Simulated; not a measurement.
According to r²SCAN (plane waves, PAW), IrO₂ in the rutile structure (P4_2/mnm) relaxes to a = 4.487 Å, c = 3.162 Å. Ir has 6 nearest neighbours from 1.96 Å (octahedral); O has 3 nearest neighbours from 1.96 Å (trigonal planar). Against the elements it lies at -921 meV/atom, with no fitted shifts.

Electronic character: metallic (no gap). Gap from r²SCAN with spin–orbit coupling: none (metallic).

An equation-of-state fit gives a bulk modulus of 2910 kbar. The highest mode at Γ lies at 753 cm⁻¹. Bader charges are Ir +1.85, O -0.93 e.

Measured, for comparison: a (Å) 4.505 [room temperature; as given in Zenji Hiroi, Progress in Solid State Chemistry (2015), arXiv:1503.02262] against 4.487; c (Å) 3.159 [room temperature; as given in Zenji Hiroi, Progress in Solid State Chemistry (2015), arXiv:1503.02262] against 3.162; ΔH_f (eV/atom) -0.84 [room temperature; 298 K; sources disagree; as given in arXiv:1811.08952] against -0.92. The calculation is for a static lattice.

The r²SCAN relaxation kept the symmetry of its start; of distortions, only those at the zone centre were tested. No spin polarisation was allowed. The volume moved by -15 % from the start of the relaxation. As this level gives no gap, phonon frequencies hold no LO–TO term and depend on the k-mesh and smearing (Fermi–Dirac, 0.1 eV here). The references are the lowest solids computed at this level, not always the standard phases (solids in place of the gases). Spin–orbit coupling is left out wherever it is not named.

Potentials: the later of the program's two PAW sets.
